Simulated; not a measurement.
SnO:
```cif
data_O2Sn2
_chemical_formula_sum 'Sn2 O2'
_space_group_name_H-M_alt 'P 1'
_space_group_IT_number 1
_cell_length_a 3.76571
_cell_length_b 3.76571
_cell_length_c 4.65630
_cell_angle_alpha 90.000
_cell_angle_beta 90.000
_cell_angle_gamma 90.000
loop_
_space_group_symop_operation_xyz
  'x, y, z'
loop_
_atom_site_label
_atom_site_type_symbol
_atom_site_fract_x
_atom_site_fract_y
_atom_site_fract_z
_atom_site_occupancy
Sn1 Sn 0.00000 0.50000 0.74557 1
Sn2 Sn 0.50000 0.00000 0.25443 1
O1 O 0.50000 0.50000 0.50000 1
O2 O 0.00000 0.00000 0.50000 1
```

Relaxed with LDA.

**Question.** Decompose the optical modes at the zone centre into irreducible representations, and say which are infrared and Raman allowed.

**Answer.** Point group 4/mmm: Γ_opt = A1g + A2u + B1g + 2Eg + Eu. Infrared: A2u, Eu. Raman: A1g, B1g, Eg.

**Question.** Assign frequencies (DFPT, LDA (plane waves, PAW)).

**Answer.** Eg 118, A1g 211, Eu 278, B1g 359, A2u 370, Eg 472 cm⁻¹.

Subscripts of B labels follow the axes of the standard setting.

Space group P4/nmm. Symmetry was held in the LDA relaxation; of distortions, only those at the zone centre were tested. A crystal of weakly bound layers computed without a dispersion correction: the cell and the soft elastic constants depend strongly on that. The measured gap is 0.70 eV (temperature not stated; as given in David Waroquiers, Aurélien Lherbier, Anna Miglio et al., Physical Review B (2013), arXiv:1302.6756), which this level misses. As this level gives no gap, phonon frequencies hold no LO–TO term and depend on the k-mesh and smearing (Fermi–Dirac, 0.1 eV here). Spin–orbit coupling is left out wherever it is not named.

Potentials: the earlier of the program's two PAW sets. The files were generated under PBE; for other functionals the program regenerates the frozen cores, and for LDA and PBEsol the local potential too.
